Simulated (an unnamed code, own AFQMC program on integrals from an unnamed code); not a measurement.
# AlSiH₂ (quartet): AFQMC on the coupled-cluster ladder, cc-pVDZ, part 2 of 2

unnamed code, Gaussian basis, and an in-house AFQMC program on its integrals; all values are calculated; cc-pVDZ, frozen cores.

**10. CCSD(T) on UHF**

in.yaml reads:

```yaml
crystal:
  periodic: [false, false, false]
  atoms:
    - {symbol: Si, position_ang: [0.000000, 0.000000, 1.274311]}
    - {symbol: Al, position_ang: [0.000000, 0.000000, -1.178752]}
    - {symbol: H, position_ang: [0.000000, -1.380606, -1.976865]}
    - {symbol: H, position_ang: [0.000000, 1.380606, -1.976865]}
basis:
  gaussian: {orbitals: def2-TZVPP}
magnetization: {spin_polarized: true, initial_magnetization: 3}
correlation: {method: ccsd_t, electrons: outside_noble_gas}
```

Command:

```sh
$ dft run in.yaml --threads 1 --pin off --events-out ev --progress --plain --max-ram 1843MiB
```

What it wrote, cut to the lines that bear on the results:

```text
Functional definition: HF
  name "HF"
  cite "Fock, Z. Phys. 61, 126 (1930) doi:10.1007/BF01340294"
  parent pbe
[...]
657 factors; integrals over basis functions are off by at most 1.1e-3 eV
[...]
mean field -14474.80993172 eV, -531.9394536121 hartree, gradient 1.6e-6 eV, S^2 3.753667; 1 other end points of the search recorded, 0 dependent functions left out
determinant -14474.80993172 eV, -531.9394536121 hartree, with singles and doubles -14479.70898569 eV, -532.1194905250 hartree
determinant -14471.87475115 eV, -531.8315877157 hartree, with singles and doubles -14476.78184500 eV, -532.0119200886 hartree
10 core orbitals not correlated: weight in the atoms' cores, before any rotation towards them, 1.000 or more for the frozen orbitals, at most 0.000 for the correlated occupied ones
reference -14474.80993172 eV, -531.9394536121 hartree; 6, 3 occupied and 96, 99 virtual orbitals, 657 factors
second order -3.89987015 eV of doubles, -0.00000000 eV of singles
cycle   1  -4.78408015 eV  change   -3.0e-1 eV  update   2.1e-2
[...]
cycle   9  -4.80146268 eV  change    4.3e-6 eV  update   9.4e-6
perturbative correction -0.18952136 eV, -0.0069647815 hartree
Total energy: -14479.80091576 eV, -532.1228688926 hartree
```

It took 8 s on 1 thread of Intel Xeon Platinum 8375C at 2.90GHz (Ice Lake), shared host; peak memory 0.57 GiB.

From the report: ⟨S²⟩ of the determinant 3.754 (pure quartet: 3.75); correlation -4.9910 eV; T1 0.027; largest double amplitude 0.05.

**11. CCSD(T) on UHF**

Edit in.yaml of step 10 so:

```diff
@@ -8,3 +8,3 @@
 basis:
-  gaussian: {orbitals: def2-TZVPP}
+  gaussian: {orbitals: "def2-QZVPP.json"}
 magnetization: {spin_polarized: true, initial_magnetization: 3}
```

The command is unchanged.

What it wrote, cut to the lines that bear on the results:

```text
Functional definition: HF
  name "HF"
  cite "Fock, Z. Phys. 61, 126 (1930) doi:10.1007/BF01340294"
  parent pbe
[...]
1163 factors; integrals over basis functions are off by at most 7.9e-4 eV
[...]
mean field -14475.22169479 eV, -531.9545856260 hartree, gradient 1.7e-6 eV, S^2 3.753867; 1 other end points of the search recorded, 0 dependent functions left out
determinant -14475.22169479 eV, -531.9545856260 hartree, with singles and doubles -14480.40694631 eV, -532.1451401045 hartree
determinant -14472.30424061 eV, -531.8473711623 hartree, with singles and doubles -14477.49177254 eV, -532.0380094446 hartree
10 core orbitals not correlated: weight in the atoms' cores, before any rotation towards them, 1.000 or more for the frozen orbitals, at most 0.000 for the correlated occupied ones
reference -14475.22169479 eV, -531.9545856260 hartree; 6, 3 occupied and 184, 187 virtual orbitals, 1163 factors
second order -4.17974260 eV of doubles, -0.00000000 eV of singles
cycle   1  -4.97066992 eV  change   -3.9e-1 eV  update   2.5e-2
[...]
cycle   9  -4.99581533 eV  change    2.1e-6 eV  update   1.1e-5
perturbative correction -0.21346168 eV, -0.0078445721 hartree
Total energy: -14480.43097180 eV, -532.1460230251 hartree
```

It took 2.3 min on 1 thread of Intel Xeon Platinum 8375C at 2.90GHz (Ice Lake), shared host; peak memory 1.6 GiB.

From the report: ⟨S²⟩ of the determinant 3.754 (pure quartet: 3.75); correlation -5.2093 eV; T1 0.027; largest double amplitude 0.05.

**12. Phaseless AFQMC, CISD trial on UHF**

It reads the integrals that the CCSD(T) run on this determinant wrote.

Command:

```sh
$ afqmc ham --method phaseless --trial cisd --walkers 60 --populations 1 --least-time 40 --time-step 0.005 --steps-per-block 50 --equilibration-blocks 28 --max-blocks 300 --target-error 0.00036 --factor-cut 1e-05 --start spin_pure --seed 8183 --release-times 0.24,0.51,0.99,1.62,2.4 --release-step 0.03 --release-every 4 --taylor-order 6
```

What it wrote:

```text
orbitals 36  electrons 6 3  factors 265 of 451
reference energy -531.92910055 Eh
CCSD correlation -0.14969363 Eh in 11 cycles, weight of the determinant in the CISD state 0.8787
energy of the start -532.078726 Eh
 block  time / (1/Eh)  mean weight  energy / Eh
     1     0.250  0.9983  -532.077029
     2     0.500  1.0007  -532.077177
     3     0.750  0.9994  -532.077978
     4     1.000  1.0003  -532.078676
     5     1.250  1.0001  -532.080022
     6     1.500  1.0007  -532.081420
     7     1.750  1.0008  -532.082194
     8     2.000  1.0000  -532.081666
     9     2.250  0.9995  -532.082650
    10     2.500  1.0018  -532.083028
    13     3.250  1.0012  -532.082655
    17     4.250  0.9998  -532.083218
    21     5.250  1.0000  -532.084649
    25     6.250  1.0001  -532.081606
    29     7.250  0.9991  -532.085767
    33     8.250  0.9994  -532.083785
    37     9.250  1.0005  -532.085139
    41    10.250  0.9994  -532.087222
    45    11.250  0.9986  -532.081463
    49    12.250  0.9991  -532.086286
    53    13.250  0.9990  -532.083975
    57    14.250  0.9987  -532.084005
    61    15.250  0.9984  -532.084648
    65    16.250  1.0003  -532.084672
    69    17.250  1.0013  -532.083799
    73    18.250  1.0002  -532.085464
    77    19.250  0.9996  -532.082045
    81    20.250  0.9987  -532.092700
    85    21.250  1.0009  -532.084325
    89    22.250  0.9998  -532.081369
    93    23.250  0.9988  -532.085582
    97    24.250  1.0003  -532.087348
   101    25.250  1.0009  -532.085509
   105    26.250  1.0004  -532.085734
   109    27.250  0.9987  -532.085689
   113    28.250  1.0005  -532.083065
   117    29.250  0.9993  -532.080369
   121    30.250  1.0013  -532.083720
   125    31.250  1.0014  -532.083741
   129    32.250  1.0002  -532.085151
   133    33.250  0.9995  -532.084477
   137    34.250  1.0001  -532.086192
   141    35.250  1.0001  -532.081067
   145    36.250  0.9988  -532.082998
   149    37.250  0.9995  -532.085244
   153    38.250  0.9994  -532.079238
   157    39.250  0.9993  -532.082459
   161    40.250  1.0014  -532.082486
   165    41.250  1.0008  -532.082044
   169    42.250  1.0005  -532.082536
   173    43.250  0.9996  -532.086118
   177    44.250  0.9994  -532.083754
   181    45.250  1.0002  -532.083642
   185    46.250  1.0008  -532.086385
blocks merged  error / Eh  count
     1  0.000172  160
     2  0.000220  80
     4  0.000263  40
     8  0.000333  20
    16  0.000402  10
released: time / (1/Eh)  energy / Eh  error  mean overlap
  0.24  -532.084489  0.000292  0.9975
  0.51  -532.084242  0.000300  1.0042
  0.99  -532.083941  0.000314  1.0008
  1.62  -532.084372  0.000302  0.9805
  2.40  -532.083768  0.000316  1.0213
energy -532.084393 +/- 0.000333 Eh
```

Energy -14478.7539 ± 0.0091 eV. The run doesn't count as converged. Caveats: constraint bias not in the error; error not settled. The error still grows with block length (0.0072 to 0.0109 eV), so the bar may be too small.

**13. Phaseless AFQMC, single-determinant trial on UHF**

It reads the integrals that the CCSD(T) run on this determinant wrote.

Command:

```sh
$ afqmc ham --method phaseless --trial hf --walkers 120 --populations 1 --least-time 40 --time-step 0.005 --steps-per-block 20 --equilibration-blocks 112 --max-blocks 600 --target-error 0.00108 --factor-cut 1e-05 --start spin_pure --seed 3387 --taylor-order 6
```

What it wrote:

```text
orbitals 36  electrons 6 3  factors 265 of 451
reference energy -531.92910055 Eh
CCSD correlation -0.14969363 Eh in 11 cycles, weight of the determinant in the CISD state 0.8787
energy of the start -531.929153 Eh
 block  time / (1/Eh)  mean weight  energy / Eh
     1     0.100  0.9994  -531.949675
     2     0.200  0.9997  -531.968564
     3     0.300  1.0013  -531.982715
     4     0.400  1.0005  -531.996640
     5     0.500  1.0006  -532.011169
     6     0.600  1.0015  -532.019058
     7     0.700  1.0021  -532.024047
     8     0.800  1.0011  -532.030644
     9     0.900  1.0000  -532.034480
    10     1.000  1.0011  -532.041335
    18     1.800  0.9997  -532.064981
    35     3.500  0.9993  -532.083593
    52     5.200  0.9999  -532.093220
    69     6.900  0.9999  -532.083757
    86     8.600  1.0000  -532.082903
   103    10.300  1.0000  -532.084572
   120    12.000  0.9999  -532.071341
   137    13.700  1.0002  -532.093972
   154    15.400  1.0000  -532.091488
   171    17.100  1.0017  -532.090799
   188    18.800  0.9997  -532.100743
   205    20.500  1.0003  -532.088250
   222    22.200  1.0009  -532.088498
   239    23.900  1.0014  -532.101834
   256    25.600  1.0006  -532.092481
   273    27.300  0.9994  -532.074855
   290    29.000  1.0001  -532.067640
   307    30.700  1.0004  -532.077726
   324    32.400  1.0014  -532.082406
   341    34.100  1.0003  -532.077073
   358    35.800  1.0009  -532.085995
   375    37.500  1.0007  -532.080179
   392    39.200  0.9994  -532.078862
   409    40.900  1.0001  -532.085655
   426    42.600  0.9994  -532.112043
   443    44.300  0.9990  -532.093944
   460    46.000  0.9995  -532.091009
   477    47.700  1.0002  -532.087255
   494    49.400  0.9993  -532.080973
   511    51.100  1.0000  -532.087999
   528    52.800  0.9993  -532.084962
   545    54.500  1.0005  -532.076033
   562    56.200  1.0005  -532.099615
   579    57.900  1.0022  -532.085886
   596    59.600  0.9991  -532.074502
   613    61.300  0.9998  -532.090363
   630    63.000  1.0003  -532.079858
   647    64.700  1.0005  -532.081532
   664    66.400  0.9999  -532.091577
   681    68.100  1.0004  -532.071221
   698    69.800  1.0004  -532.080465
blocks merged  error / Eh  count
     1  0.000456  600
     2  0.000565  300
     4  0.000728  150
     8  0.000936  75
    16  0.001164  37
    32  0.001362  18
    64  0.001820  9
energy -532.084954 +/- 0.001362 Eh
```

Energy -14478.7692 ± 0.0371 eV. Caveats: constraint bias not in the error. The error still grows with block length (0.0317 to 0.0495 eV), so the bar may be too small.

**14. Free-projection AFQMC, CISD trial on UHF**

It reads the integrals that the CCSD(T) run on this determinant wrote.

Command:

```sh
$ afqmc ham --method free --trial cisd --walkers 60 --time-step 0.03 --max-blocks 80 --target-error 0.00036 --factor-cut 1e-05 --seed 4181 --times 0,0.3,0.6,1.2,1.8,2.4,3.6,4.8,6 --taylor-order 8
```

What it wrote:

```text
orbitals 36  electrons 6 3  factors 265 of 451
reference energy -531.92910055 Eh
CCSD correlation -0.14969363 Eh in 11 cycles, weight of the determinant in the CISD state 0.8787
repeat  energy at the last time / Eh  error
    10  -532.084470  0.000878
    20  -532.085155  0.000721
    30  -532.085410  0.000532
    40  -532.084807  0.000499
    50  -532.084712  0.000547
    60  -532.084579  0.000511
    70  -532.084376  0.000445
    80  -532.084125  0.000506
time / (1/Eh)  energy / Eh  error  mean overlap
  0.00  -532.078849  0.000074  1.1379
  0.30  -532.080878  0.000084  1.1353
  0.60  -532.082015  0.000121  1.1421
  1.20  -532.083273  0.000132  1.1383
  1.80  -532.083968  0.000167  1.1341
  2.40  -532.084080  0.000180  1.1356
  3.60  -532.084152  0.000246  1.1297
  4.80  -532.084298  0.000307  1.1301
  6.00  -532.084125  0.000506  1.1363
energy -532.084125 +/- 0.000506 Eh
```

Energy -14478.7466 ± 0.0138 eV. Caveats: remainder of the start not in the error.

**15. AFQMC on the ladder**

On the UHF determinant, counted from CCSDT(Q) (a yardstick, not exact):

```
                                                             level  energy (eV)  from CCSDT(Q) (meV)  statistical error (meV)
                                                                HF  -14474.5282              +4224.1                                  
                                                               MP2  -14477.6673              +1085.0                                  
                                                              CCSD  -14478.6016               +150.7                                  
                                                           CCSD(T)  -14478.7128                +39.5                                  
                                                          CCSDT(Q)  -14478.7523                  0.0                                  
Phaseless AFQMC, single-determinant trial, step 0.005, 120 walkers  -14478.7692                -16.9                     37.1
          Free-projection AFQMC, CISD trial, step 0.03, 60 walkers  -14478.7466                 +5.7                     13.8
```

The functionals' totals stand on their own zeros and serve differences with other points: PBE -14495.609 eV; r2SCAN -14502.053 eV; PBE0 -14497.089 eV; B3LYP -14504.565 eV; wB97M-V -14502.138 eV; B2PLYP -14496.676 eV.

**16. Summary of results**

What follows sums up all 2 parts.

| quantity | value |
| --- | --- |
| CCSD(T) on UHF from CCSDT(Q) | +39.5 meV |
| Phaseless AFQMC, single-determinant trial on UHF from CCSDT(Q) | -16.9 ± 37.1 meV |
| Free-projection AFQMC, CISD trial on UHF from CCSDT(Q) | +5.7 ± 13.8 meV |

In words: Free projection has no constraint; at the last time it gives +5.7 ± 13.8 meV, and from a start that isn't spin pure other spins can mix in. Error bars are statistical and leave out the constraint, the time step and what remains of the start.
